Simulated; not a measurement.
## How well does each level of theory give the band gap of 1T (CdI2-type) HfSe2?

Reference value: 1.1 eV (measured, temperature not stated, no zero-point or thermal correction; as tabulated in Das et al. (2018), arXiv:1807.05623).

```
level (code)              value (eV)  cell (Å³/atom)
-------------------  ---------------  --------------
PBE+SOC     0.38 (indirect)           28.82
PBEsol+SOC  0.21 (indirect)           24.98
r²SCAN+SOC  0.62 (indirect)           24.98
HSE06+SOC   0.94 (indirect)           24.98
PBE0+SOC                  ?           24.98
```

Q: Complete the blanks.

A: 
- PBE0+SOC, value (eV): 1.56 (indirect)

Differences against the reference: PBE+SOC -0.72 eV, PBEsol+SOC -0.89 eV, r²SCAN+SOC -0.48 eV, HSE06+SOC -0.16 eV, PBE0+SOC +0.46 eV.

Once the reference is moved by up to 0.15 eV (a margin picked here for doubts on the reference and the settings, and for temperature and zero-point motion) and values within 0.03 eV count as equal, the nearest can be HSE06+SOC (-0.16 eV) or PBE0+SOC (+0.46 eV). Among them PBEsol+SOC (-0.89 eV) misses by most.

Density-functional gaps are differences of (generalised) Kohn–Sham levels of a static lattice; semilocal ones lie below quasiparticle gaps as a rule. Measured gaps hold zero-point and thermal shifts unless a correction is named.  PBE+SOC: for a layered or molecular solid the relaxed cell lies over 5 % above the published volume, where the minimum can be shallow. PBE+SOC: the cell comes from a level without a dispersion term, which matters for the spacing of layers, chains or molecules. Values are at the measured cell (atoms relaxed with PBEsol); PBE+SOC at the level's own equilibrium cell. Cutoffs and k meshes differ between the levels. The program's density-functional and Hartree–Fock values are scalar-relativistic unless marked +SOC, with PAW data made under PBE.

Differences are worked out from the printed values.
